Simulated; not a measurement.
# The cluster PdS₂: single points with varied inputs

Aim: run the cluster PdS₂ under a spread of inputs, and see what each costs and gives.

The runs use an electronic-structure code, Gaussian basis; the settings change from run to run.

4 further runs of the same task are left out: 1 that didn't finish, 3 set aside as unsound or not needed. Runs told in other sessions of the task aren't counted.

### 1 The molecule

An earlier B3LYP-D4 in a triple-zeta def2 set relaxation fixed the geometry. Pd takes a core potential in def2 sets; no spin-orbit term is included.

3 atoms, charge 0, spin multiplicity 1.

Atoms are counted from 1 here; the program's logs count them from 0.

Bond lengths: Pd1–S2 2.308 Å, Pd1–S3 2.308 Å, S2–S3 2.021 Å. Angles: S2–Pd1–S3 51.9°, Pd1–S2–S3 64.0°, Pd1–S3–S2 64.0°.

### 2 HSE06/def2-TZVP

Set apart from the defaults: D3(BJ) dispersion, the search for lower states set to full.

Input file in.yaml:

```yaml
crystal:
  periodic: [false, false, false]
  atoms:
    - {symbol: Pd, position_ang: [-1.065145, 0.586355, 0.659512]}
    - {symbol: S, position_ang: [1.137336, -0.069359, 0.448196]}
    - {symbol: S, position_ang: [-0.072191, -0.516996, -1.107717]}
basis:
  gaussian: {orbitals: def2-TZVP}
hamiltonian: {xc: {name: HSE06}, dispersion: d3bj}
scf: {lower_state_search: full}
output: {forces: true}
```

Run with:

```bash
$ dft run in.yaml --threads 4 --pin off --events-out ev --progress --plain --max-ram 3916MiB
```

Output, shortened:

```text
Functional definition: HSE06
  name "HSE06"
  cite "Heyd, Scuseria & Ernzerhof, J. Chem. Phys. 118, 8207 (2003) doi:10.1063/1.1564060"
  cite "Krukau, Vydrov, Izmaylov & Scuseria, J. Chem. Phys. 125, 224106 (2006) doi:10.1063/1.2404663"
  cite "Heyd & Scuseria, J. Chem. Phys. 120, 7274 (2004) doi:10.1063/1.1668634"
  cite "Ernzerhof & Perdew, J. Chem. Phys. 109, 3313 (1998) doi:10.1063/1.476928"
  cite "Perdew, Burke & Ernzerhof, Phys. Rev. Lett. 77, 3865 (1996) doi:10.1103/PhysRevLett.77.3865"
  parent pbe
[...]
  # The whole range is PBE's own exchange, as in plane waves. The composition of these papers is wPBEh.
[...]
947 factors; their error is unknown
60 factors; integrals over basis functions are off by at most 2.4e-5 eV
[...]
mean field -25144.03835538 eV, -924.0263663190 hartree, gradient 5.9e-5 eV, S^2 0.000000; 7 other end points of the search recorded, 0 dependent functions left out
[...]
reference -25144.03839810 eV, -924.0263678889 hartree; 25, 25 occupied and 89, 89 virtual orbitals, 947 factors
Total energy: -25144.12910481 eV, -924.0297012987 hartree
Atom 0 at    -1.065145     0.586355     0.659512 Å, force     0.445536    -0.245530    -0.276416 eV/Å
Atom 1 at     1.137336    -0.069359     0.448196 Å, force    -0.556650    -0.001153    -0.292018 eV/Å
Atom 2 at    -0.072191    -0.516996    -1.107717 Å, force     0.111114     0.246683     0.568435 eV/Å
Dipole moment:    -0.595837     0.328008     0.368937 e Å
```

It took 4.2 s on 4 threads of Arm Neoverse V1, shared host.

Largest force 0.630 eV/Å, dipole 3.72 D.

### 3 PBE/def2-TZVP

Set apart from the defaults: a point charge of 0.50 e beside it, D3(BJ) with three-body dispersion, relativity set to none.

Input file in.yaml:

```yaml
crystal:
  periodic: [false, false, false]
  atoms:
    - {symbol: Pd, position_ang: [-1.065145, 0.586355, 0.659512]}
    - {symbol: S, position_ang: [1.137336, -0.069359, 0.448196]}
    - {symbol: S, position_ang: [-0.072191, -0.516996, -1.107717]}
basis:
  gaussian: {orbitals: def2-TZVP, point_charges: [{charge: 0.50, position_ang: [4.682, 0.085, -0.566]}]}
hamiltonian: {xc: {name: PBE}, dispersion: d3bjatm, pseudopotentials: {relativity: none}}
```

Launched as before.

Output:

```text
Functional definition: PBE
  name "PBE"
  cite "Perdew, Burke & Ernzerhof, Phys. Rev. Lett. 77, 3865 (1996) doi:10.1103/PhysRevLett.77.3865"
  parent pbe
  parameter kappa = 0.804
  parameter beta = 0.06672455060314922
  exchange = pbe_x(kappa = kappa, mu = beta*pi^2/3)
  correlation = pbe_c(beta = beta)
881 factors; their error is unknown
mean field evaluation 1: about -25140.3307 eV, gradient 4.6e1 eV
mean field evaluation 2: about -25010.9296 eV, gradient 2.4e2 eV
mean field evaluation 4: about -25140.1801 eV, gradient 4.1e1 eV
mean field evaluation 8: about -25144.0453 eV, gradient 1.6e-3 eV
mean field evaluation 16: about -25142.9212 eV, gradient 1.5e1 eV
mean field evaluation 32: about -25141.5060 eV, gradient 1.8e1 eV
mean field -25144.04534578 eV, -924.0266232115 hartree, gradient 5.7e-6 eV, S^2 0.000000; 6 other end points of the search recorded, 0 dependent functions left out
reference -25144.04538826 eV, -924.0266247723 hartree; 25, 25 occupied and 89, 89 virtual orbitals, 881 factors
Total energy: -25144.15226134 eV, -924.0305522857 hartree
```

Run time: 1.8 s. Hardware: 4 threads of Arm Neoverse V1, shared host.

### 4 wB97M-V/def2-SVP

This run has atoms shaken by 0.03 Å, a grid of angular degree 47.

Input file in.yaml:

```yaml
crystal:
  periodic: [false, false, false]
  atoms:
    - {symbol: Pd, position_ang: [-1.097534, 0.594408, 0.717032]}
    - {symbol: S, position_ang: [1.149259, -0.022954, 0.484378]}
    - {symbol: S, position_ang: [-0.059860, -0.499472, -1.120896]}
basis:
  gaussian: {orbitals: def2-SVP, final_grid: {core_spheres: 20, valence_spheres: 16, degree: 47}}
hamiltonian: {xc: {name: wB97M-V}}
scf: {omitted_lower_state_checks: [starts]}
```

Launched as before.

Output, shortened:

```text
Functional definition: wB97M-V
  name "wB97M-V"
  cite "Mardirossian & Head-Gordon, J. Chem. Phys. 144, 214110 (2016) doi:10.1063/1.4952647"
  cite "Becke, J. Chem. Phys. 107, 8554 (1997) doi:10.1063/1.475007"
  cite "Vydrov & Van Voorhis, J. Chem. Phys. 133, 244103 (2010) doi:10.1063/1.3521275"
  # Of w^i u^j: cxij and so on, Table III.
[...]
  gx(w, u) = 1 - cx + cx01*u + cx10*w
  gss(w, u) = css00 + css04*u^4 + css10*w + css20*w^2 + css43*w^4*u^3
  gos(w, u) = cos00 + cos10*w + (cos20 + cos21*u)*w^2 + (cos60 + cos61*u)*w^6
[...]
      + integral(e_c_pw_mod_opposite_spin*gos(b97_w_opposite, b97_u_opposite)) + vv10(b, c)
[...]
650 factors; integrals over basis functions are off by at most 1.2e-3 eV
182 factors; integrals over basis functions are off by at most 1.6e-5 eV
[...]
mean field -25140.44502945 eV, -923.8943140267 hartree, gradient 3.0e-5 eV, S^2 0.000000; 0 other end points of the search recorded, 0 dependent functions left out
reference -25140.44508744 eV, -923.8943161577 hartree; 25, 25 occupied and 42, 42 virtual orbitals, 650 factors
Total energy: -25140.44508744 eV, -923.8943161577 hartree
Checks for a lower state left out: starts
```

Wall time 4.1 s (4 threads of Arm Neoverse V1, shared host).

### 5 The runs in one table

```tsv
level	charge	multiplicity	geometry	functions	energy (eV)	time
HSE06/def2-TZVP	0	1	relaxed	114	-25144.129	4.2 s
PBE/def2-TZVP	0	1	relaxed, point charge	114	-25144.152	1.8 s
wB97M-V/def2-SVP	0	1	shaken	67	-25140.445	4.1 s
```

### 6 Summary of results

```
quantity                   value
    runs                       3
quickest    PBE/def2-TZVP, 1.8 s
 slowest  HSE06/def2-TZVP, 4.2 s
```

**Reading.** Run time spans a factor of 2, from PBE/def2-TZVP to HSE06/def2-TZVP. The jobs differ in tasks and options as well as level. At the B3LYP-D4/def2-TZVP geometry and in the same state, the sound runs without point charges leave forces up to 0.63 eV/Å (HSE06/def2-TZVP).
